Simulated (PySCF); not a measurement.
# AlH (SMILES [AlH]): wB97M-V/pcseg-0 (nlc grid 1)

What is the vertical singlet–triplet gap of AlH at wB97M-V/pcseg-0 (nlc grid 1)? Input form: a Python script.

The results are computed with PySCF 2.14.0.

### Step 1. The system as given

AlH: 2 atoms, total charge 0, spin state singlet. As SMILES, `[AlH]`. The shape comes from GFN2-xTB, which is rough for such elements, and wasn't checked as a minimum.

Bond lengths: Al1–H2 1.613 Å.

### Step 2. A single-point energy at wB97M-V/pcseg-0 (nlc grid 1)

Contents of calc.py:

```python
# AlH
from pyscf import gto, dft

mol = gto.Mole()
mol.atom = [
    ('Al', (0.000000, 0.000000, 0.000000)),
    ('H', (0.000000, 0.000000, 1.613470)),
]
mol.verbose = 4
mol.max_memory = 1860
mol.basis = 'pcseg-0'
mol.build()

mf = dft.RKS(mol, xc='wb97m-v')
mf.conv_tol = 1e-10
mf.nlcgrids.level = 1
mf.grids.level = 4
mf.kernel()
if not mf.converged:
    mf = mf.newton().run(mf.mo_coeff, mf.mo_occ)

e_tot = mf.e_tot
print('Final energy', e_tot)
```

The run is started by

```console
OMP_NUM_THREADS=1 python calc.py
```

The log of the run:

```text
PySCF version 2.14.0

[INPUT] num. atoms = 2
[INPUT] num. electrons = 14
[INPUT] charge = 0
[INPUT] spin (= nelec alpha-beta = 2S) = 0
[INPUT] symmetry False subgroup None
[INPUT] Mole.unit = angstrom
[INPUT] Symbol           X                Y                Z      unit          X                Y                Z       unit  Magmom
[INPUT]  1 Al     0.000000000000   0.000000000000   0.000000000000 AA    0.000000000000   0.000000000000   0.000000000000 Bohr   0.0
[INPUT]  2 H      0.000000000000   0.000000000000   1.613470000000 AA    0.000000000000   0.000000000000   3.049016410202 Bohr   0.0

nuclear repulsion = 4.26367006635388
number of shells = 3
number of NR pGTOs = 30
number of NR cGTOs = 15
basis = pcseg-0
ecp = {}

******** <class 'pyscf.dft.rks.RKS'> ********
method = RKS
initial guess = minao
damping factor = 0
level_shift factor = 0
DIIS = <class 'pyscf.scf.diis.CDIIS'>
diis_start_cycle = 1
diis_space = 8
diis_damp = 0
SCF conv_tol = 1e-10
SCF conv_tol_grad = None
SCF max_cycles = 50
direct_scf = True
direct_scf_tol = 1e-13
XC library pyscf.dft.libxc version 7.0.0
    S. Lehtola, C. Steigemann, M. J.T. Oliveira, and M. A.L. Marques.,  SoftwareX 7, 1–5 (2018)
XC functionals = wb97m-v
radial grids:
    Treutler-Ahlrichs [JCP 102, 346 (1995); DOI:10.1063/1.469408] (M4) radial grids

becke partition: Becke, JCP 88, 2547 (1988); DOI:10.1063/1.454033
pruning grids: <function nwchem_prune>
grids dens level: 4
symmetrized grids: False
atomic radii adjust function: <function treutler_atomic_radii_adjust>
** Following is NLC and NLC Grids **
NLC functional = wb97m-v
radial grids:
    Treutler-Ahlrichs [JCP 102, 346 (1995); DOI:10.1063/1.469408] (M4) radial grids

becke partition: Becke, JCP 88, 2547 (1988); DOI:10.1063/1.454033
pruning grids: <function nwchem_prune>
grids dens level: 1
symmetrized grids: False
atomic radii adjust function: <function treutler_atomic_radii_adjust>
small_rho_cutoff = 0
Set gradient conv threshold to 1e-05
Initial guess from minao.
tot grids = 44400
tot grids = 8824
init E= -242.455415286483
  HOMO = -0.1859799062563  LUMO = -0.0178539973448814  gap/eV = 4.57494
cycle= 1 E= -242.655258157629  delta_E= -0.2  |g|= 0.125  |ddm|= 1.26
  HOMO = -0.277735458570121  LUMO = -0.00240640941420559  gap/eV = 7.49209
cycle= 2 E= -242.662186706176  delta_E= -0.00693  |g|= 0.0315  |ddm|=  0.3
  HOMO = -0.277405370173475  LUMO = 0.0040172373778502  gap/eV = 7.65790
cycle= 3 E= -242.662482851432  delta_E= -0.000296  |g|= 0.00321  |ddm|= 0.056
  HOMO = -0.277420871531759  LUMO = 0.00426214091589714  gap/eV = 7.66499
cycle= 4 E= -242.6624898143  delta_E= -6.96e-06  |g|= 0.000571  |ddm|= 0.0116
  HOMO = -0.277412799696861  LUMO = 0.00417619696419446  gap/eV = 7.66243
cycle= 5 E= -242.662490138333  delta_E= -3.24e-07  |g|= 0.000118  |ddm|= 0.00357
  HOMO = -0.277457492081337  LUMO = 0.00412269557861522  gap/eV = 7.66219
cycle= 6 E= -242.66249015335  delta_E= -1.5e-08  |g|= 1.7e-05  |ddm|= 0.000945
  HOMO = -0.277455557543731  LUMO = 0.00412560875756462  gap/eV = 7.66221
cycle= 7 E= -242.662490153723  delta_E= -3.73e-10  |g|= 1.57e-06  |ddm|= 0.000159
  HOMO = -0.277455471234862  LUMO = 0.00412542333710473  gap/eV = 7.66221
cycle= 8 E= -242.662490153726  delta_E= -3.04e-12  |g|= 9.85e-08  |ddm|= 1.38e-05
  HOMO = -0.277455504813059  LUMO = 0.00412542432241844  gap/eV = 7.66221
Extra cycle  E= -242.662490153726  delta_E= 5.68e-14  |g|= 2.47e-08  |ddm|= 3.96e-07
converged SCF energy = -242.662490153726
Final energy -242.66249015372586
```

Wall time 3.3 s (1 thread of Arm Neoverse V2, shared host); peak memory 0.14 GiB.

### Step 3. The triplet at the same level

Contents of mol.xyz:

```xyz
2

Al     0.000000     0.000000     0.000000
H      0.000000     0.000000     1.613470
```

Contents of calc.py:

```python
from pyscf import gto, dft

mol = gto.M(
    atom='mol.xyz',
    max_memory=1860,
    basis='pcseg-0',
    charge=0,
    verbose=3,
    spin=2,
)

mf = dft.UKS(mol)
mf.xc = 'wb97m-v'
mf.grids.level = 4
mf.conv_tol = 1e-10
mf.nlcgrids.level = 1
mf.kernel()
if not mf.converged:
    mf = mf.newton().run(mf.mo_coeff, mf.mo_occ)

energy = mf.e_tot
print(f'total energy: {energy:.8f} hartree')
```

The run is started by

```console
OMP_NUM_THREADS=1 python calc.py
```

The log of the run:

```text
WARN: HOMO -0.0178539973448816 >= LUMO -0.185979906256301

converged SCF energy = -242.587784973489  <S^2> = 2.0023796  2S+1 = 3.001586
total energy: -242.58778497 hartree
```

Wall time 3.9 s (1 thread of Arm Neoverse V2, shared host); peak memory 0.15 GiB.

### Step 4. What came out

Level: wB97M-V/pcseg-0 (nlc grid 1).

```
                                        quantity          value
                           singlet: total energy  -242.66249 Eh
                          singlet: dipole moment         0.04 D
                            singlet: HOMO energy       -7.55 eV
                            singlet: LUMO energy        0.11 eV
                          singlet: HOMO–LUMO gap        7.66 eV
                           triplet: total energy  -242.58778 Eh
                          triplet: dipole moment         0.82 D
     triplet: HOMO energy (highest over α and β)       -5.56 eV
      triplet: LUMO energy (lowest over α and β)       -1.68 eV
                                   triplet: ⟨S²⟩          2.002
vertical energy of the triplet above the singlet       2.033 eV
```

**Reading.** At this shape the triplet lies 2.03 eV (47 kcal/mol) above the singlet.
